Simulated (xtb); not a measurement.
xtb input (GFN2-xTB):

```bash
xtb mol.xyz --gfn 2 --ohess tight --chrg 0 --uhf 2
```
mol.xyz:
```
7

C      1.31013669    -0.02514356     0.02529883
C     -0.01219374    -0.03770652    -0.03231773
C     -1.28549717     0.01441316     0.02612372
H      1.90050886    -0.62793268    -0.59620415
H      1.82536564     0.70996059     0.62176976
H     -1.83663913     0.58890975    -0.69022694
H     -1.87432884    -0.62865414     0.64825515
```

Output:

```
-----------------------------------------------------------
     |                   =====================                   |
     |                           x T B                           |
     |                   =====================                   |
     |                         S. Grimme                         |
     |          Mulliken Center for Theoretical Chemistry        |
     |                    University of Bonn                     |
      -----------------------------------------------------------

   xtb is free software: you can redistribute it and/or modify it under
   the terms of the GNU Lesser General Public License as published by
   the Free Software Foundation, either version 3 of the License, or
   (at your option) any later version.

   xtb is distributed in the hope that it will be useful,
   but WITHOUT ANY WARRANTY; without even the implied warranty of
   MERCHANTABILITY or FITNESS FOR A PARTICULAR PURPOSE.  See the
   GNU Lesser General Public License for more details.

   Cite this work as:
   * C. Bannwarth, E. Caldeweyher, S. Ehlert, A. Hansen, P. Pracht,
     J. Seibert, S. Spicher, S. Grimme, WIREs Comput. Mol. Sci., 2020, 11,
     e01493. DOI: 10.1002/wcms.1493

   for GFN2-xTB:
   * C. Bannwarth, S. Ehlert and S. Grimme., J. Chem. Theory Comput., 2019,
     15, 1652-1671. DOI: 10.1021/acs.jctc.8b01176
   for GFN1-xTB:
   * S. Grimme, C. Bannwarth, P. Shushkov, J. Chem. Theory Comput., 2017,
     13, 1989-2009. DOI: 10.1021/acs.jctc.7b00118
   for GFN0-xTB:
   * P. Pracht, E. Caldeweyher, S. Ehlert, S. Grimme, ChemRxiv, 2019, preprint.
     DOI: 10.26434/chemrxiv.8326202.v1
   for GFN-FF:
   * S. Spicher and S. Grimme, Angew. Chem. Int. Ed., 2020, 59, 15665-15673.
     DOI: 10.1002/anie.202004239

   for ALPB and GBSA implicit solvation:
   * S. Ehlert, M. Stahn, S. Spicher, S. Grimme, J. Chem. Theory Comput.,
     2021, 17, 4250-4261. DOI: 10.1021/acs.jctc.1c00471

   for ddCOSMO and CPCM-X implicit solvation:
   * M. Stahn, S. Ehlert, S. Grimme, J. Phys. Chem. A,
     2023, XX, XXXX-XXXX. DOI: 10.1021/acs.jpca.3c04382

   for DFT-D4:
   * E. Caldeweyher, C. Bannwarth and S. Grimme, J. Chem. Phys., 2017,
     147, 034112. DOI: 10.1063/1.4993215
   * E. Caldeweyher, S. Ehlert, A. Hansen, H. Neugebauer, S. Spicher,
     C. Bannwarth and S. Grimme, J. Chem. Phys., 2019, 150, 154122.
     DOI: 10.1063/1.5090222
   * E. Caldeweyher, J.-M. Mewes, S. Ehlert and S. Grimme, Phys. Chem. Chem. Phys.
     2020, 22, 8499-8512. DOI: 10.1039/D0CP00502A

   for sTDA-xTB:
   * S. Grimme and C. Bannwarth, J. Chem. Phys., 2016, 145, 054103.
     DOI: 10.1063/1.4959605

   in the mass-spec context:
   * V. Asgeirsson, C. Bauer and S. Grimme, Chem. Sci., 2017, 8, 4879.
[...]
      molecular mass/u    :       40.0639707
   center of mass at/Å    :        0.0047699      -0.0064981      -0.1454891
  moments of inertia/u·Å² :        0.4792056E+01   0.5290169E+02   0.5769372E+02
rotational constants/cm⁻¹ :        0.3517829E+01   0.3186596E+00   0.2921918E+00

 * 6 selected distances

     #   Z          #   Z                                           value/Å
     1   6 C        2   6 C                                       1.3404635
     2   6 C        3   6 C                                       1.3405542 (max)
     1   6 C        4   1 H                                       1.0784680 (min)
     1   6 C        5   1 H                                       1.0891293
     3   6 C        6   1 H                                       1.0784909
     3   6 C        7   1 H                                       1.0888373

 * 2 distinct bonds (by element types)

   Z      Z             #   av. dist./Å        max./Å        min./Å
   1 H    6 C           4     1.0837314     1.0891293     1.0784680
   6 C    6 C           2     1.3405089     1.3405542     1.3404635

           -------------------------------------------------
          |               Frequency Printout                |
           -------------------------------------------------
 projected vibrational frequencies (cm⁻¹)
eigval :       -0.00    -0.00    -0.00     0.00     0.00     0.00
eigval :      264.00   421.06   712.72   726.98   787.07   882.86
eigval :      981.56  1172.29  1359.21  1399.48  1594.34  2894.41
eigval :     2909.76  3068.54  3070.27
 reduced masses (amu)
   1:  9.17   2:  7.07   3:  8.60   4: 10.09   5: 10.29   6:  9.53   7:  7.61   8:  7.05
   9:  3.91  10:  2.73  11:  2.14  12:  3.23  13:  5.34  14:  8.78  15:  1.86  16:  3.93
Molecule has the following symmetry elements: (C2) 2*(sigma)
It seems to be the C2v point group
  17: 11.87  18:  1.72  19:  1.74  20:  1.74  21:  1.76
 IR intensities (km·mol⁻¹)
   1:  0.06   2:  2.15   3:  0.74   4:  0.24   5:  0.13   6:  0.24   7:  6.25   8:  0.97
   9: 69.52  10:  0.03  11:  0.01  12:  0.06  13:  1.63  14:  1.53  15:  2.64  16:  0.22
  17: 12.01  18: 10.42  19: 44.02  20: 10.86  21:  9.58
 Raman intensities (Ä⁴*amu⁻¹)
   1:  0.00   2:  0.00   3:  0.00   4:  0.00   5:  0.00   6:  0.00   7:  0.00   8:  0.00
   9:  0.00  10:  0.00  11:  0.00  12:  0.00  13:  0.00  14:  0.00  15:  0.00  16:  0.00
  17:  0.00  18:  0.00  19:  0.00  20:  0.00  21:  0.00
 output can be read by thermo (or use thermo option).
 writing <g98.out> molden fake output.
 recommended (thermochemical) frequency scaling factor: 1.0
           -------------------------------------------------
          |             Thermodynamic Functions             |
           -------------------------------------------------

c2v symmetry found (for desy threshold:  0.10E+00) used in thermo

          ...................................................
          :                      SETUP                      :
          :.................................................:
          :  # frequencies                          15      :
          :  # imaginary freq.                       0      :
          :  linear?                             false      :
          :  only rotor calc.                    false      :
          :  symmetry                              c2v      :
          :  rotational number                       2      :
          :  scaling factor                  1.0000000      :
          :  rotor cutoff                   50.0000000 cm⁻¹ :
          :  imag. cutoff                  -20.0000000 cm⁻¹ :
          :.................................................:

    mode    ω/cm⁻¹     T·S(HO)/kcal·mol⁻¹    T·S(FR)/kcal·mol⁻¹   T·S(vib)
   ------------------------------------------------------------------------
       1    264.00    -0.48752 ( 99.87%)    -0.56313 (  0.13%)    -0.48762
   ------------------------------------------------------------------------

   temp. (K)  partition function   enthalpy   heat capacity  entropy
                                   cal/mol     cal/K/mol   cal/K/mol   J/K/mol
 298.15  VIB   1.79                  743.087      6.846      3.653
         ROT  0.462E+04              888.752      2.981     19.749
         INT  0.828E+04             1631.840      9.827     23.402
         TR   0.245E+27             1481.254      4.968     36.975
         TOT                        3113.0937    14.7949    60.3772   252.6182

       T/K    H(0)-H(T)+PV         H(T)/Eh          T*S/Eh         G(T)/Eh
   ------------------------------------------------------------------------
    298.15    0.496103E-02    0.556378E-01    0.286872E-01    0.269507E-01
   ------------------------------------------------------------------------

         :::::::::::::::::::::::::::::::::::::::::::::::::::::
         ::                  THERMODYNAMIC                  ::
         :::::::::::::::::::::::::::::::::::::::::::::::::::::
         :: total free energy          -8.241384325373 Eh   ::
         ::.................................................::
         :: total energy               -8.268334986554 Eh   ::
         :: zero point energy           0.050676789837 Eh   ::
         :: G(RRHO) w/o ZPVE           -0.023726128656 Eh   ::
         :: G(RRHO) contrib.            0.026950661181 Eh   ::
         :::::::::::::::::::::::::::::::::::::::::::::::::::::

optimized geometry written to: xtbopt.xyz

           -------------------------------------------------
          | TOTAL ENERGY               -8.268334986554 Eh   |
          | TOTAL ENTHALPY             -8.212697166132 Eh   |
          | TOTAL FREE ENERGY          -8.241384325373 Eh   |
          | GRADIENT NORM               0.000375645671 Eh/α |
          | HOMO-LUMO GAP               4.295224738013 eV   |
           -------------------------------------------------

------------------------------------------------------------------------
Note: The following floating-point exceptions are signalling: IEEE_UNDERFLOW_FLAG IEEE_DENORMAL
normal termination of xtb
------------------------------------------------------------------------
 total:
 SCF:
 ANC optimizer:
 analytical hessian:
```
